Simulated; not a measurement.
# C₃H₂O: a spread of methods and bases

Aim: run C₃H₂O under a spread of inputs, and see what each costs and gives.

Computed with an electronic-structure code, Gaussian basis. Level: the settings change from run to run.

## Step 1: The geometry

The geometry comes from an earlier relaxation with PBE0-D4 in a triple-zeta def2 set; it is a stationary point.

SMILES `O=c1cc1`, 6 atoms, charge 0, spin multiplicity 1.

Atoms are counted from 1 here; the program's logs count them from 0.

Bond lengths: O1–C2 1.196 Å, C2–C3 1.424 Å, C2–C4 1.424 Å, C3–C4 1.339 Å, C3–H5 1.083 Å, C4–H6 1.083 Å. Angles: O1–C2–C3 152.0°, O1–C2–C4 152.0°, C3–C2–C4 56.1°, C2–C3–C4 62.0°, C2–C3–H5 154.0°, C4–C3–H5 144.1°, C2–C4–C3 62.0°, C2–C4–H6 154.0°, C3–C4–H6 144.1°.

Geometry (Å):

```
atom    x (Å)    y (Å)    z (Å)
  O1  -0.0201  -1.8606   0.8521
  C2  -0.0084  -0.7729   0.3539
  C3   0.5893   0.2291  -0.4622
  C4  -0.5812   0.5101   0.1236
  H5   1.3621   0.6228  -1.1103
  H6  -1.3417   1.2715   0.2429
```

## Step 2: wPBEh/6-31G*

Options: a grid of angular degree 23, the search for lower states set to full.

in.yaml reads:

```yaml
crystal:
  periodic: [false, false, false]
  atoms:
    - {symbol: O, position_ang: [-0.020132, -1.860645, 0.852058]}
    - {symbol: C, position_ang: [-0.008383, -0.772880, 0.353942]}
    - {symbol: C, position_ang: [0.589298, 0.229129, -0.462180]}
    - {symbol: C, position_ang: [-0.581244, 0.510078, 0.123637]}
    - {symbol: H, position_ang: [1.362111, 0.622759, -1.110324]}
    - {symbol: H, position_ang: [-1.341650, 1.271547, 0.242866]}
basis:
  gaussian: {orbitals: "6-31G*", final_grid: {core_spheres: 8, valence_spheres: 7, degree: 23}}
hamiltonian: {xc: {name: wPBEh}}
scf: {lower_state_search: full}
output: {forces: true}
```

Launch:

```sh
$ dft run in.yaml --threads 4 --pin off --events-out ev --progress --plain --max-ram 10444MiB
```

The program printed, cut to the lines that bear on the results:

```text
Functional definition: wPBEh
  name "wPBEh"
  cite "Heyd, Scuseria & Ernzerhof, J. Chem. Phys. 118, 8207 (2003) doi:10.1063/1.1564060"
  cite "Krukau, Vydrov, Izmaylov & Scuseria, J. Chem. Phys. 125, 224106 (2006) doi:10.1063/1.2404663"
  cite "Heyd & Scuseria, J. Chem. Phys. 120, 7274 (2004) doi:10.1063/1.1668634"
  cite "Ernzerhof & Perdew, J. Chem. Phys. 109, 3313 (1998) doi:10.1063/1.476928"
  cite "Perdew, Burke & Ernzerhof, Phys. Rev. Lett. 77, 3865 (1996) doi:10.1103/PhysRevLett.77.3865"
  parent pbe
[...]
620 factors; integrals over basis functions are off by at most 9.9e-4 eV
70 factors; integrals over basis functions are off by at most 2.4e-7 eV
[...]
mean field -5182.23787020 eV, -190.4437290828 hartree, gradient 4.4e-5 eV, S^2 0.000000; 0 other end points of the search recorded, 0 dependent functions left out
[...]
reference -5182.23788048 eV, -190.4437294606 hartree; 14, 14 occupied and 50, 50 virtual orbitals, 620 factors
Total energy: -5182.23788048 eV, -190.4437294606 hartree
Atom 0 at    -0.020132    -1.860645     0.852058 Å, force    -0.006900    -0.619350     0.283736 eV/Å
Atom 1 at    -0.008383    -0.772880     0.353942 Å, force     0.002992     0.205290    -0.094456 eV/Å
Atom 2 at     0.589298     0.229129    -0.462180 Å, force     0.237293     0.100313    -0.189687 eV/Å
Atom 3 at    -0.581244     0.510078     0.123637 Å, force    -0.234697     0.213108     0.046617 eV/Å
Atom 4 at     1.362111     0.622759    -1.110324 Å, force     0.071137     0.033186    -0.058308 eV/Å
Atom 5 at    -1.341650     1.271547     0.242866 Å, force    -0.069824     0.067453     0.012098 eV/Å
Dipole moment:     0.008230     0.763283    -0.349520 e Å
```

Wall time 0.45 s (4 threads of Intel Xeon Platinum 8488C, shared host).

Largest force 0.681 eV/Å, dipole 4.03 D.

## Step 3: r2SCAN50/def2-SVPD

Set apart from the defaults: atoms shaken by 0.15 Å, D3(BJ) dispersion.

in.yaml reads:

```yaml
crystal:
  periodic: [false, false, false]
  atoms:
    - {symbol: O, position_ang: [-0.178558, -1.870483, 0.654176]}
    - {symbol: C, position_ang: [0.046964, -0.831900, 0.188959]}
    - {symbol: C, position_ang: [0.845989, 0.095911, -0.532963]}
    - {symbol: C, position_ang: [-0.773468, 0.683513, -0.068989]}
    - {symbol: H, position_ang: [1.109442, 0.668650, -1.057790]}
    - {symbol: H, position_ang: [-1.444535, 1.099179, 0.488612]}
basis:
  gaussian: {orbitals: def2-SVPD}
hamiltonian: {xc: {name: r2SCAN50}, dispersion: d3bj}
output: {forces: true}
```

The command is unchanged.

The program printed, cut to the lines that bear on the results:

```text
Warning: the engine holds no damping parameters fitted to this dispersion correction and functional, so the run takes those fitted to r2scan50 beside the three-body term, which d3bj leaves out (hamiltonian.dispersion, under Limitations)
Functional definition: r2SCAN50
  name "r2SCAN50"
  cite "Bursch, Neugebauer, Ehlert & Grimme, J. Chem. Phys. 156, 134105 (2022) doi:10.1063/5.0086040"
  cite "Furness, Kaplan, Ning, Perdew & Sun, J. Phys. Chem. Lett. 11, 8208 (2020) doi:10.1021/acs.jpclett.0c02405"
  cite "Furness, Kaplan, Ning, Perdew & Sun, J. Phys. Chem. Lett. 11, 9248 (2020) doi:10.1021/acs.jpclett.0c03077"
  parent r2scan
[...]
987 factors; integrals over basis functions are off by at most 7.0e-4 eV
[...]
mean field -5172.47416171 eV, -190.0849194140 hartree, gradient 7.0e-5 eV, S^2 0.000000; 0 other end points of the search recorded, 0 dependent functions left out
[...]
reference -5172.47417201 eV, -190.0849197924 hartree; 14, 14 occupied and 85, 85 virtual orbitals, 987 factors
Total energy: -5172.50389278 eV, -190.0860120108 hartree
Atom 0 at    -0.178558    -1.870483     0.654176 Å, force     0.376084    -1.336916     0.671800 eV/Å
Atom 1 at     0.046964    -0.831900     0.188959 Å, force    -1.214714     5.449692    -2.242174 eV/Å
Atom 2 at     0.845989     0.095911    -0.532963 Å, force   -16.037846   -12.995625    16.399653 eV/Å
Atom 3 at    -0.773468     0.683513    -0.068989 Å, force    12.876978    -8.168463    -3.685346 eV/Å
Atom 4 at     1.109442     0.668650    -1.057790 Å, force     8.835619    14.477533   -14.342530 eV/Å
Atom 5 at    -1.444535     1.099179     0.488612 Å, force    -4.836122     2.573779     3.198598 eV/Å
Dipole moment:     0.056934     0.557345    -0.198042 e Å
```

Wall time 1.2 s (4 threads of Intel Xeon Platinum 8488C, shared host).

Largest force 26.364 eV/Å, dipole 2.85 D.

## Step 4: CAM-B3LYP/aug-cc-pVTZ

Options: a grid of angular degree 47, high accuracy.

in.yaml reads:

```yaml
crystal:
  periodic: [false, false, false]
  atoms:
    - {symbol: O, position_ang: [-0.020132, -1.860645, 0.852058]}
    - {symbol: C, position_ang: [-0.008383, -0.772880, 0.353942]}
    - {symbol: C, position_ang: [0.589298, 0.229129, -0.462180]}
    - {symbol: C, position_ang: [-0.581244, 0.510078, 0.123637]}
    - {symbol: H, position_ang: [1.362111, 0.622759, -1.110324]}
    - {symbol: H, position_ang: [-1.341650, 1.271547, 0.242866]}
basis:
  gaussian: {orbitals: aug-cc-pVTZ, final_grid: {core_spheres: 20, valence_spheres: 16, degree: 47}}
hamiltonian: {xc: {name: CAM-B3LYP}}
accuracy: high
```

Launched as before.

The program printed, cut to the lines that bear on the results:

```text
Functional definition: CAM-B3LYP
  name "CAM-B3LYP"
  cite "Yanai, Tew & Handy, Chem. Phys. Lett. 393, 51 (2004) doi:10.1016/j.cplett.2004.06.011"
  cite "Iikura, Tsuneda, Yanai & Hirao, J. Chem. Phys. 115, 3540 (2001) doi:10.1063/1.1383587"
  cite "Becke, Phys. Rev. A 38, 3098 (1988) doi:10.1103/PhysRevA.38.3098"
  cite "Lee, Yang & Parr, Phys. Rev. B 37, 785 (1988) doi:10.1103/PhysRevB.37.785"
  cite "Vosko, Wilk & Nusair, Can. J. Phys. 58, 1200 (1980) doi:10.1139/p80-159"
[...]
  # Exact exchange under (alpha + beta erf(omega r))/r, Becke's under what is left of 1/r.
[...]
3331 factors; integrals over basis functions are off by at most 2.4e-9 eV
596 factors; integrals over basis functions are off by at most 2.1e-9 eV
[...]
mean field -5187.19937318 eV, -190.6260609543 hartree, gradient 1.9e-8 eV, S^2 0.000000; 0 other end points of the search recorded, 0 dependent functions left out
reference -5187.19939319 eV, -190.6260616898 hartree; 14, 14 occupied and 216, 216 virtual orbitals, 3331 factors
Total energy: -5187.19939319 eV, -190.6260616898 hartree
```

It took 8 s on 4 threads of Intel Xeon Platinum 8488C, shared host; peak memory 1.5 GiB.

## Step 5: revPBE/def2-SVPD

Set apart from the defaults: multiplicity 3, atoms shaken by 0.15 Å, relativity set to none.

in.yaml reads:

```yaml
crystal:
  periodic: [false, false, false]
  atoms:
    - {symbol: O, position_ang: [-0.102914, -1.718264, 0.772152]}
    - {symbol: C, position_ang: [-0.136220, -0.716270, 0.467196]}
    - {symbol: C, position_ang: [0.700380, 0.204526, -0.558536]}
    - {symbol: C, position_ang: [-0.818380, 0.544447, -0.056718]}
    - {symbol: H, position_ang: [1.599443, 0.804493, -0.943381]}
    - {symbol: H, position_ang: [-1.525921, 1.245322, 0.236212]}
basis:
  gaussian: {orbitals: def2-SVPD}
magnetization: {spin_polarized: true, initial_magnetization: 2}
hamiltonian: {xc: {name: revPBE}, pseudopotentials: {relativity: none}}
output: {forces: true}
```

Same command.

The program printed, cut to the lines that bear on the results:

```text
Functional definition: revPBE
  name "revPBE"
  cite "Zhang & Yang, Phys. Rev. Lett. 80, 890 (1998) doi:10.1103/PhysRevLett.80.890"
  cite "Perdew, Burke & Ernzerhof, Phys. Rev. Lett. 77, 3865 (1996) doi:10.1103/PhysRevLett.77.3865"
[...]
820 factors; their error is unknown
[...]
mean field -5177.37797942 eV, -190.2651313908 hartree, gradient 5.0e-6 eV, S^2 2.014473; 3 other end points of the search recorded, 0 dependent functions left out
[...]
reference -5177.37803007 eV, -190.2651332520 hartree; 15, 13 occupied and 84, 86 virtual orbitals, 820 factors
Total energy: -5177.37803007 eV, -190.2651332520 hartree
Atom 0 at    -0.102914    -1.718264     0.772152 Å, force     1.016894   -21.259872     7.021401 eV/Å
Atom 1 at    -0.136220    -0.716270     0.467196 Å, force    -2.347935    23.279593    -7.942549 eV/Å
Atom 2 at     0.700380     0.204526    -0.558536 Å, force    -1.888080     2.599331     0.540125 eV/Å
Atom 3 at    -0.818380     0.544447    -0.056718 Å, force     4.988630    -5.472816    -1.309124 eV/Å
Atom 4 at     1.599443     0.804493    -0.943381 Å, force    -0.742632    -1.159950     0.540076 eV/Å
Atom 5 at    -1.525921     1.245322     0.236212 Å, force    -1.026877     2.013715     1.150071 eV/Å
Dipole moment:     0.041057     0.237685     0.063227 e Å
```

It took 1.1 s on 4 threads of Intel Xeon Platinum 8488C, shared host.

Largest force 24.709 eV/Å, dipole 1.20 D, ⟨S²⟩ 2.014.

## Step 6: SPW92/def2-TZVP

This run has charge -1, multiplicity 2, the search for lower states set to off.

in.yaml reads:

```yaml
crystal:
  periodic: [false, false, false]
  atoms:
    - {symbol: O, position_ang: [-0.020132, -1.860645, 0.852058]}
    - {symbol: C, position_ang: [-0.008383, -0.772880, 0.353942]}
    - {symbol: C, position_ang: [0.589298, 0.229129, -0.462180]}
    - {symbol: C, position_ang: [-0.581244, 0.510078, 0.123637]}
    - {symbol: H, position_ang: [1.362111, 0.622759, -1.110324]}
    - {symbol: H, position_ang: [-1.341650, 1.271547, 0.242866]}
basis:
  gaussian: {orbitals: def2-TZVP}
total_charge: -1
magnetization: {spin_polarized: true, initial_magnetization: 1}
hamiltonian: {xc: {name: SPW92}}
scf: {lower_state_search: off}
output: {forces: true}
```

Launched as before.

The program printed, cut to the lines that bear on the results:

```text
Functional definition: SPW92
  name "SPW92"
  cite "Dirac, Proc. Camb. Phil. Soc. 26, 376 (1930) doi:10.1017/S0305004100016108"
  cite "Slater, Phys. Rev. 81, 385 (1951) doi:10.1103/PhysRev.81.385"
  cite "Perdew & Wang, Phys. Rev. B 45, 13244 (1992) doi:10.1103/PhysRevB.45.13244"
[...]
779 factors; their error is unknown
[...]
mean field -5145.45573660 eV, -189.0920106048 hartree, gradient 6.2e-6 eV, S^2 0.752938; 0 other end points of the search recorded, 0 dependent functions left out
[...]
reference -5145.45576311 eV, -189.0920115790 hartree; 15, 14 occupied and 121, 122 virtual orbitals, 779 factors
Total energy: -5145.45576311 eV, -189.0920115790 hartree
Atom 0 at    -0.020132    -1.860645     0.852058 Å, force    -0.024443    -2.245672     1.028458 eV/Å
Atom 1 at    -0.008383    -0.772880     0.353942 Å, force     0.035388     3.230571    -1.479652 eV/Å
Atom 2 at     0.589298     0.229129    -0.462180 Å, force     4.263394    -1.598726    -1.874012 eV/Å
Atom 3 at    -0.581244     0.510078     0.123637 Å, force    -4.276266     0.450032     2.400319 eV/Å
Atom 4 at     1.362111     0.622759    -1.110324 Å, force     0.303752     0.009053    -0.188989 eV/Å
Atom 5 at    -1.341650     1.271547     0.242866 Å, force    -0.301825     0.154741     0.113875 eV/Å
Dipole moment:     0.001887     0.179840    -0.082322 e Å
Checks for a lower state left out: stability, starts, cluster_reference, orbital_swaps, neighbouring_geometries, increment
```

Run time: 0.5 s. Hardware: 4 threads of Intel Xeon Platinum 8488C, shared host.

Largest force 4.924 eV/Å, ⟨S²⟩ 0.753.

(Part 1 of 2 ends here.)
